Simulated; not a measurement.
V (bcc (W type)): measured values beside static-lattice DFT from the program (plane waves, PAW), each functional on its own relaxed cell.

Basis and source of the measured values:
- a, V: static lattice; 0 K; static lattice: zero-point anharmonic expansion removed; as given in Daniel Mejia-Rodriguez, S. B. Trickey, Physical review. B. (2018), arXiv:1807.09216
- B₀: static lattice; 0 K; corrected for temperature and zero-point phonon effects; as given in H. Levämäki, M. P. J. Punkkinen, K. Kokko et al., Physical Review B (2014), arXiv:1402.3671
- C11, C12, C44: 0 K or low temperature; 0 K; extrapolated to 0 K; zero-point effects included; as given in Rui Wang, Xiaoxiao Ma, Linfeng Zhang et al., Physical Review Materials (2022), arXiv:2209.12322

```tsv
quantity	measured	PBE	PBEsol
a (Å)	3.021	2.996	___
V (Å³/atom)	13.79	13.45	___
B₀ (GPa)	161	182	___
C11 (GPa)	232	–	___
C12 (GPa)	119	–	___
C44 (GPa)	46.0	–	___
```

**Question.** Complete the blanks.

**Answer.** 
- a (Å), PBEsol: 2.958
- V (Å³/atom), PBEsol: 12.94
- B₀ (GPa), PBEsol: 197
- C11 (GPa), PBEsol: 293
- C12 (GPa), PBEsol: 149
- C44 (GPa), PBEsol: 21.5

Errors where the measurement is reduced to the static lattice: a: PBE -0.8 %, PBEsol -2.1 %; V: PBE -2.4 %, PBEsol -6.1 %; B₀: PBE 12.9 %, PBEsol 22.1 %.

Where the basis is not the static lattice, differences also hold thermal and zero-point effects, which the calculations leave out.

Began spin-polarised and lost the moments: V, bcc (W type) with PBE; V, bcc (W type) with PBEsol. All cells were relaxed under the symmetry of their starts (and spin orders); stability against distortions was not tested throughout.

Potentials: the later of the program's two PAW sets.

The program is a plane-wave DFT code.
